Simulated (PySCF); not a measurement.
**CH4Si (SMILES [CH][SiH3]): RPA@PBE/STO-6G**

What is the vertical ionisation energy of CH4Si at RPA@PBE/STO-6G? The job is set up through a Python script.

The calculation is run with PySCF 2.14.0.

## 1. The molecule

CH4Si has 6 atoms, charge 0, and is taken as a triplet. SMILES: `[CH][SiH3]`. Geometry: a GFN2-xTB relaxation, a rough one for these elements and not checked as a minimum.

Bond lengths: C1–Si2 1.808 Å, C1–H3 1.070 Å, Si2–H4 1.473 Å, Si2–H5 1.473 Å, Si2–H6 1.464 Å. Angles: C1–Si2–H4 110.4°, C1–Si2–H5 110.4°, C1–Si2–H6 109.0°, Si2–C1–H3 147.9°, H4–Si2–H5 108.7°, H4–Si2–H6 109.2°, H5–Si2–H6 109.2°.

## 2. The energy at RPA@PBE/STO-6G

The input, start.xyz:

```xyz
6

C      0.667310    -0.852170     0.734600
Si    -0.258900     0.404300    -0.178590
H      1.137890    -1.813490     0.730980
H     -1.544120    -0.143200    -0.644620
H      0.511450     0.860970    -1.347520
H     -0.513620     1.543590     0.705170
```

The input, run.py:

```python
from pyscf import gto, dft
from pyscf.gw.urpa import URPA

molecule = gto.Mole()
molecule.atom = 'start.xyz'
molecule.basis = 'sto-6g'
molecule.spin = 2
molecule.verbose = 3
molecule.max_memory = 1860
molecule.build()

myscf = dft.UKS(molecule, xc='pbe')
myscf.conv_tol = 1e-10
myscf.grids.level = 5
myscf.kernel()
if not myscf.converged:
    myscf = myscf.newton().run(myscf.mo_coeff, myscf.mo_occ)

rpa = URPA(myscf, frozen=6)
rpa.kernel()
e_exx = myscf.to_hf().energy_tot(myscf.make_rdm1())
e_final = e_exx + rpa.e_corr
print(f'total energy: {e_final:.8f} hartree')
```

Started as:

```console
OMP_NUM_THREADS=1 python run.py
```

The program printed:

```text
WARN: HOMO -0.150416609501389 >= LUMO -0.164694868774158

converged SCF energy = -328.475215606018  <S^2> = 2.0083025  2S+1 = 3.0055299

WARN: Even tempered Gaussians are generated as DF auxbasis for  C Si H

E(URPA) = -328.039197678791  E_corr = -0.152391294527081  E_hf = -327.886806384264
total energy: -328.03859732 hartree
```

Wall time 5.1 s (1 thread of Arm Neoverse V1, shared host); peak memory 0.2 GiB.

## 3. The doublet cation

The input, run.py:

```python
from pyscf import gto, dft
from pyscf.gw.urpa import URPA

system = gto.Mole()
system.atom = '''
C      1.261033    -1.610368     1.388193
Si    -0.489250     0.764016    -0.337486
H      2.150300    -3.426999     1.381352
H     -2.917964    -0.270609    -1.218155
H      0.966500     1.626998    -2.546444
H     -0.970601     2.916962     1.332578
'''
system.charge = 1
system.verbose = 4
system.unit = 'bohr'
system.basis = 'sto-6g'
system.spin = 1
system.max_memory = 1860
system.build()

calc0 = dft.UKS(system)
calc0.xc = 'pbe'
calc0.conv_tol = 1e-10
calc0.grids.level = 5
calc0.kernel()
if not calc0.converged:
    calc0 = calc0.newton().run(calc0.mo_coeff, calc0.mo_occ)

rpa = URPA(calc0, frozen=6)
rpa.kernel()
e_exx = calc0.to_hf().energy_tot(calc0.make_rdm1())
energy = e_exx + rpa.e_corr
print('Final energy', energy)
```

Started as:

```console
OMP_NUM_THREADS=1 python run.py
```

The program printed:

```text
PySCF version 2.14.0

[INPUT] num. atoms = 6
[INPUT] num. electrons = 23
[INPUT] charge = 1
[INPUT] spin (= nelec alpha-beta = 2S) = 1
[INPUT] symmetry False subgroup None
[INPUT] Mole.unit = bohr
[INPUT] Symbol           X                Y                Z      unit          X                Y                Z       unit  Magmom
[INPUT]  1 C      0.667309925818  -0.852170046795   0.734600099959 AA    1.261033000000  -1.610368000000   1.388193000000 Bohr   0.0
[INPUT]  2 Si    -0.258899950443   0.404299855978  -0.178589900205 AA   -0.489250000000   0.764016000000  -0.337486000000 Bohr   0.0
[INPUT]  3 H      1.137889756641  -1.813489772646   0.730979998659 AA    2.150300000000  -3.426999000000   1.381352000000 Bohr   0.0
[INPUT]  4 H     -1.544120051085  -0.143200115870  -0.644619865368 AA   -2.917964000000  -0.270609000000  -1.218155000000 Bohr   0.0
[INPUT]  5 H      0.511449774354   0.860970263812  -1.347520133684 AA    0.966500000000   1.626998000000  -2.546444000000 Bohr   0.0
[INPUT]  6 H     -0.513619930096   1.543589815520   0.705169909373 AA   -0.970601000000   2.916962000000   1.332578000000 Bohr   0.0

nuclear repulsion = 49.9894644294834
number of shells = 12
number of NR pGTOs = 108
number of NR cGTOs = 18
basis = sto-6g
ecp = {}

******** <class 'pyscf.dft.uks.UKS'> ********
method = UKS
initial guess = minao
damping factor = 0
level_shift factor = 0
DIIS = <class 'pyscf.scf.diis.CDIIS'>
diis_start_cycle = 1
diis_space = 8
diis_damp = 0
SCF conv_tol = 1e-10
SCF conv_tol_grad = None
SCF max_cycles = 50
direct_scf = True
direct_scf_tol = 1e-13
number electrons alpha = 12  beta = 11
XC library pyscf.dft.libxc version 7.0.0
    S. Lehtola, C. Steigemann, M. J.T. Oliveira, and M. A.L. Marques.,  SoftwareX 7, 1–5 (2018)
XC functionals = pbe
    J. P. Perdew, K. Burke, and M. Ernzerhof.,  Phys. Rev. Lett. 77, 3865 (1996)
    J. P. Perdew, K. Burke, and M. Ernzerhof.,  Phys. Rev. Lett. 78, 1396 (1997)
    J. P. Perdew, K. Burke, and M. Ernzerhof.,  Phys. Rev. Lett. 77, 3865 (1996)
    J. P. Perdew, K. Burke, and M. Ernzerhof.,  Phys. Rev. Lett. 78, 1396 (1997)
radial grids:
    Treutler-Ahlrichs [JCP 102, 346 (1995); DOI:10.1063/1.469408] (M4) radial grids

becke partition: Becke, JCP 88, 2547 (1988); DOI:10.1063/1.454033
pruning grids: <function nwchem_prune>
grids dens level: 5
symmetrized grids: False
atomic radii adjust function: <function treutler_atomic_radii_adjust>
small_rho_cutoff = 0
Set gradient conv threshold to 1e-05
tot grids = 180696
init E= -328.284835793347
[... the frontier-level lines of each cycle are left out ...]


cycle= 1 E= -328.151848194251  delta_E= 0.133  |g|= 0.207  |ddm|= 1.93
cycle= 2 E= -327.220478224776  delta_E= 0.931  |g|= 0.986  |ddm|= 1.78
cycle= 3 E= -328.186625719125  delta_E= -0.966  |g|= 0.11  |ddm|= 1.59
cycle= 4 E= -328.197745063574  delta_E= -0.0111  |g|= 0.0138  |ddm|= 0.219
cycle= 5 E= -328.197926731413  delta_E= -0.000182  |g|= 0.00515  |ddm|= 0.0344
cycle= 6 E= -328.197963927366  delta_E= -3.72e-05  |g|= 0.00201  |ddm|= 0.0151
cycle= 7 E= -328.19797260456  delta_E= -8.68e-06  |g|= 0.000484  |ddm|= 0.00816
cycle= 8 E= -328.197973380777  delta_E= -7.76e-07  |g|= 0.000262  |ddm|= 0.00308
cycle= 9 E= -328.197973515199  delta_E= -1.34e-07  |g|= 4.55e-05  |ddm|= 0.00113
cycle= 10 E= -328.197973517219  delta_E= -2.02e-09  |g|= 3.57e-05  |ddm|= 0.000287
cycle= 11 E= -328.197973519081  delta_E= -1.86e-09  |g|= 2.06e-06  |ddm|= 0.000135
cycle= 12 E= -328.197973519087  delta_E= -5.8e-12  |g|= 2.7e-07  |ddm|= 8.04e-06
Extra cycle  E= -328.197973519087  delta_E=    0  |g|= 3.02e-07  |ddm|= 1.39e-06
converged SCF energy = -328.197973519087  <S^2> = 0.76484154  2S+1 = 2.0147869
ETB for Si: l = 0, exps = 0.2162941886 * 2^n , n = 0..15
ETB for Si: l = 1, exps = 0.2162941886 * 2^n , n = 0..13
ETB for Si: l = 2, exps = 0.2162941886 * 2^n , n = 0..11
ETB for C: l = 0, exps = 0.28737311 * 2^n , n = 0..12
ETB for C: l = 1, exps = 0.28737311 * 2^n , n = 0..10
ETB for C: l = 2, exps = 0.28737311 * 2^n , n = 0..7
ETB for H: l = 0, exps = 0.200224856 * 2^n , n = 0..8

WARN: Even tempered Gaussians are generated as DF auxbasis for  Si C H

******** <class 'pyscf.gw.urpa.URPA'> ********
nocc = (np.int64(6), np.int64(5)), nmo = (12, 12)
frozen orbitals 6
mem_avail = 1720.59  mem_blk = 0.00  auxlen = 240

******** <class 'pyscf.df.df.DF'> ********
auxbasis = auxmol.basis = {'Si': [[0, [np.float64(7087.5279720448), 1]], [0, [np.float64(3543.7639860224), 1]], [0, [np.float64(1771.8819930112), 1]], [0, [np.float64(885.9409965056), 1]], [0, [np.float64(442.9704982528), 1]], [0, [np.float64(221.4852491264), 1]], [0, [np.float64(110.7426245632), 1]], [0, [np.float64(55.3713122816), 1]], [0, [np.float64(27.6856561408), 1]], [0, [np.float64(13.8428280704), 1]], [0, [np.float64(6.9214140352), 1]], [0, [np.float64(3.4607070176), 1]], [0, [np.float64(1.7303535088), 1]], [0, [np.float64(0.8651767544), 1]], [0, [np.float64(0.4325883772), 1]], [0, [np.float64(0.2162941886), 1]], [1, [np.float64(1771.8819930112), 1]], [1, [np.float64(885.9409965056), 1]], [1, [np.float64(442.9704982528), 1]], [1, [np.float64(221.4852491264), 1]], [1, [np.float64(110.7426245632), 1]], [1, [np.float64(55.3713122816), 1]], [1, [np.float64(27.6856561408), 1]], [1, [np.float64(13.8428280704), 1]], [1, [np.float64(6.9214140352), 1]], [1, [np.float64(3.4607070176), 1]], [1, [np.float64(1.7303535088), 1]], [1, [np.float64(0.8651767544), 1]], [1, [np.float64(0.4325883772), 1]], [1, [np.float64(0.2162941886), 1]], [2, [np.float64(442.9704982528), 1]], [2, [np.float64(221.4852491264), 1]], [2, [np.float64(110.7426245632), 1]], [2, [np.float64(55.3713122816), 1]], [2, [np.float64(27.6856561408), 1]], [2, [np.float64(13.8428280704), 1]], [2, [np.float64(6.9214140352), 1]], [2, [np.float64(3.4607070176), 1]], [2, [np.float64(1.7303535088), 1]], [2, [np.float64(0.8651767544), 1]], [2, [np.float64(0.4325883772), 1]], [2, [np.float64(0.2162941886), 1]]], 'C': [[0, [np.float64(1177.08025856), 1]], [0, [np.float64(588.54012928), 1]], [0, [np.float64(294.27006464), 1]], [0, [np.float64(147.13503232), 1]], [0, [np.float64(73.56751616), 1]], [0, [np.float64(36.78375808), 1]], [0, [np.float64(18.39187904), 1]], [0, [np.float64(9.19593952), 1]], [0, [np.float64(4.59796976), 1]], [0, [np.float64(2.29898488), 1]], [0, [np.float64(1.14949244), 1]], [0, [np.float64(0.57474622), 1]], [0, [np.float64(0.28737311), 1]], [1, [np.float64(294.27006464), 1]], [1, [np.float64(147.13503232), 1]], [1, [np.float64(73.56751616), 1]], [1, [np.float64(36.78375808), 1]], [1, [np.float64(18.39187904), 1]], [1, [np.float64(9.19593952), 1]], [1, [np.float64(4.59796976), 1]], [1, [np.float64(2.29898488), 1]], [1, [np.float64(1.14949244), 1]], [1, [np.float64(0.57474622), 1]], [1, [np.float64(0.28737311), 1]], [2, [np.float64(36.78375808), 1]], [2, [np.float64(18.39187904), 1]], [2, [np.float64(9.19593952), 1]], [2, [np.float64(4.59796976), 1]], [2, [np.float64(2.29898488), 1]], [2, [np.float64(1.14949244), 1]], [2, [np.float64(0.57474622), 1]], [2, [np.float64(0.28737311), 1]]], 'H': [[0, [np.float64(51.257563136), 1]], [0, [np.float64(25.628781568), 1]], [0, [np.float64(12.814390784), 1]], [0, [np.float64(6.407195392), 1]], [0, [np.float64(3.203597696), 1]], [0, [np.float64(1.601798848), 1]], [0, [np.float64(0.800899424), 1]], [0, [np.float64(0.400449712), 1]], [0, [np.float64(0.200224856), 1]]]}
Lowest orbital energy difference: ( 2.1122e-02,  1.1433e-01)
E(URPA) = -327.794226186636  E_corr = -0.198259246520382  E_hf = -327.595966940116
Final energy -327.7930282534814
```

Run time: 6 s. Hardware: 1 thread of Arm Neoverse V1, shared host; peak memory 0.2 GiB.

## 4. Outcome

Level: RPA@PBE/STO-6G, 6 core orbitals frozen.

| quantity | value |
| --- | --- |
| triplet CH4Si: total energy | -328.03860 Eh |
| triplet CH4Si: dipole moment (PBE Kohn–Sham density) | 0.27 D |
| triplet CH4Si: HOMO energy (PBE Kohn–Sham orbitals) (highest over α and β) | -2.56 eV |
| triplet CH4Si: LUMO energy (PBE Kohn–Sham orbitals) (lowest over α and β) | 1.02 eV |
| triplet CH4Si: RPA correlation energy (valence) | -152.4 mEh |
| triplet CH4Si: ⟨S²⟩ | 2.008 |
| doublet cation: total energy | -327.79303 Eh |
| doublet cation: HOMO energy (PBE Kohn–Sham orbitals) (highest over α and β) | -12.63 eV |
| doublet cation: LUMO energy (PBE Kohn–Sham orbitals) (lowest over α and β) | -12.05 eV |
| doublet cation: RPA correlation energy (valence) | -198.3 mEh |
| doublet cation: ⟨S²⟩ | 0.765 |
| vertical ionisation energy (to the doublet cation) | 6.682 eV |

In words: Removing an electron at fixed nuclei costs 6.68 eV (645 kJ/mol). Mulliken charges (triplet CH4Si) of the mean-field density run from -0.26 on C1 to +0.55 on Si2.
